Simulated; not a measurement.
# C2 (triplet): inputs that go wrong at distance C1–C2 = 2.418 Å

2 inputs are run for C2 (triplet) as typed; the log has to tell whether the result can be used and what must change.

Method: the settings change from run to run; program: unnamed code, Gaussian basis.

21 further runs of the same task are left out: 1 for a known fault of the program, 15 that didn't finish, 5 set aside as unsound or not needed.

### Step 1. The system

The geometry derives from a PBE0/def2-TZVP stationary point (not a proven minimum). One bond is set to the value named and the two fragments are kept rigid.

2 atoms, charge 0, spin multiplicity 3.

Atoms are counted from 1 here; the program's logs count them from 0.

No contacts short enough for the rule that draws bonds.

### Step 2. Try 1

The input, in.yaml:

```yaml
crystal:
  periodic: [false, false, false]
  atoms:
    - {symbol: C, position_ang: [0.000000, 0.000000, 0.000000]}
    - {symbol: C, position_ang: [0.000000, 0.000000, 2.418000]}
basis:
  gaussian: {orbitals: def2-SVPD}
magnetization: {spin_polarized: false, initial_magnetization: 2}
correlation: {active_space: {ras: {orbitals: [3, 2, 33], electrons: 5, max_holes: 2, max_particles: 2}, fixed_orbitals: true}}
output: {forces: true}
```

The run is started by

```
dft run in.yaml --threads 1 --pin off --events-out ev --progress --plain --max-ram 2393MiB
```

The log of the run:

```text
Functional definition: HF
  name "HF"
  cite "Fock, Z. Phys. 61, 126 (1930) doi:10.1007/BF01340294"
  parent pbe
  exchange = exact_x
  correlation = 0
404 factors; integrals over basis functions are off by at most 6.8e-4 eV
mean field evaluation 1: about -2043.8844 eV, gradient 5.8e0 eV
mean field evaluation 2: about -2043.8864 eV, gradient 5.8e0 eV
mean field evaluation 4: about -2044.1603 eV, gradient 8.1e-1 eV
mean field evaluation 8: about -2044.1659 eV, gradient 2.4e-3 eV
mean field evaluation 16: about -2044.1659 eV, gradient 1.9e-5 eV
mean field evaluation 32: about -2044.1659 eV, gradient 5.0e-4 eV
mean field evaluation 64: about -2043.6231 eV, gradient 8.2e-2 eV
mean field evaluation 96: about -2046.0261 eV, gradient 3.0e0 eV
mean field evaluation 128: about -2046.4465 eV, gradient 3.7e-1 eV
mean field evaluation 160: about -2044.6419 eV, gradient 3.0e0 eV
mean field evaluation 192: about -2046.3044 eV, gradient 3.2e0 eV
mean field evaluation 224: about -2046.0317 eV, gradient 4.4e0 eV
mean field evaluation 256: about -2046.3705 eV, gradient 3.9e-1 eV
mean field evaluation 288: about -2046.4501 eV, gradient 2.0e-3 eV
mean field -2046.58925404 eV, -75.2107678578 hartree, gradient 5.2e-7 eV, S^2 2.000000; 24 other end points of the search recorded, 0 dependent functions left out
reference -2046.58925404 eV, -75.2107678578 hartree; 7, 5 occupied and 33, 35 virtual orbitals, 404 factors
Error: 5 electrons in 38 orbitals form no window around the highest filled level of the reference
```

Run time: 0.97 s. Hardware: 1 thread of Arm Neoverse V2, shared host.

Diagnosis: The run stopped with an error. The electron count of the restricted space is wrong. Cure: count the correlated electrons again.

### Step 3. Try 2

The input, in.yaml:

```yaml
crystal:
  periodic: [false, false, false]
  atoms:
    - {symbol: C, position_ang: [0.000000, 0.000000, 0.000000]}
    - {symbol: C, position_ang: [0.000000, 0.000000, 2.418000]}
basis:
  gaussian: {orbitals: 6-31G}
magnetization: {spin_polarized: false, initial_magnetization: 2}
correlation: {method: sc_nevpt2, electrons: outside_noble_gas}
```

Same command.

The log of the run:

```text
Error: this correlation method needs an active space: name one as the reference
```

Wall time 0.03 s (1 thread of Arm Neoverse V2, shared host).

What is wrong: The run was refused. This method needs an active space and has none. To mend it, add an active_space block.

### Step 4. Summary

```tsv
try	level	ended	cause	time
1	CISD/def2-SVPD	stopped by an error	the electron count of the restricted space is wrong	0.97 s
2	'sc_nevpt2'/6-31G	refused	this method needs an active space and has none	0.03 s
```

1 stopped by an error, 1 refused.
